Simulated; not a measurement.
In r²SCAN in a plane-wave PAW code, GeO2 in the rutile structure (P4_2/mnm) relaxes to a = 4.411 Å, c = 2.870 Å. Ge has 6 nearest neighbours from 1.88 Å (octahedral); O has 3 nearest neighbours from 1.88 Å (trigonal planar). Against the elements it lies at -1.79 eV/atom, with no fitted shifts.

It is gapped at this level: 2.51 eV (direct). The valence maximum lies at Γ and the conduction minimum at Γ. The screened hybrid HSE06 puts the gap at 3.74 eV. Gap from r²SCAN with spin–orbit coupling: 2.52 eV. Electrons at the band edge weigh 0.23, 0.28, 0.28 mₑ (principal values). The hole mass is 1.1, 1.1, 1.7 mₑ (principal values).

The bulk modulus is 239 GPa. The relaxed-ion elastic constants in GPa are C11 = 328, C12 = 185, C13 = 179, C33 = 586, C44 = 158, C66 = 262. The elastic constants imply a Debye temperature near 768 K. Perturbation theory gives ε∞ = 3.90 (xx = yy), 4.22 (zz). Letting the ions move raises it to ε0 = 14.1 (xx = yy), 10.4 (zz). Born charges are Ge +4.22, O -2.11 e. Without the LO–TO term the highest mode at Γ lies at 855 cm⁻¹. Bader charges are Ge +2.60, O -1.30 e.

Measured, for comparison: gap (eV) 4.68 [direct (forbidden), UV absorption; temperature not stated; as given in Kelsey A. Mengle, Sieun Chae, Emmanouil Kioupakis, Journal of Applied Physics (2019), arXiv:1905.10301] against 2.51 (2.52 with spin–orbit coupling); HSE06 3.74; a (Å) 4.397 [temperature not stated; as given in Shoichiro Saito, Tomoya Ono, Japanese Journal of Applied Physics (2011), arXiv:1008.4998] against 4.411; c (Å) 2.862 [room temperature; as given in Zenji Hiroi, Progress in Solid State Chemistry (2015), arXiv:1503.02262] against 2.870. The calculation is for a static lattice.

Symmetry was held in the r²SCAN relaxation; of distortions, only those at the zone centre were tested. The references are the lowest solids computed at this level, not always the standard phases (solids in place of the gases). Scalar-relativistic: spin–orbit coupling is off unless named, which matters more the heavier the elements.

Potentials: the later of the program's two PAW sets.
